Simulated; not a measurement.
HgSe (zinc blende, F-43m), DFT-r²SCAN with PAW potentials, all energies at zero smearing, with the estimated change up to a 700 eV cutoff added, with one set of potentials and settings (totals compare only within such a set). Cell of 2 atoms (1 Se, 1 Hg): -19306.462 eV.

| element | reference phase | E (eV/atom) |
|---|---|---|
| Se | P3_121, 3 atoms in the cell | -5478.1269 |
| Hg | P-1, 3 atoms in the cell | -13827.8306 |

Formation energy per atom, worked out: (-19306.462 − 1×(-5478.1269) − 1×(-13827.8306))/2 = -0.252 eV/atom (-24 kJ per mol of atoms), at 0 K, without zero-point energy or fitted corrections.

Measured, for comparison: ΔH_f (eV/atom) -0.24 [room temperature; 298 K; as given in Yubo Zhang, Daniil A. Kitchaev, Julia Yang et al., npj Computational Materials (2018), doi:10.1038/s41524-018-0065-z] against -0.25. The calculation is for a static lattice.

The cell was relaxed with r²SCAN under the symmetry of its start; of distortions, only those at the zone centre were tested. The references are the lowest solids computed at this level, not always the standard phases. Spin–orbit coupling is left out wherever it is not named.

Potentials: the later of the program's two PAW sets.
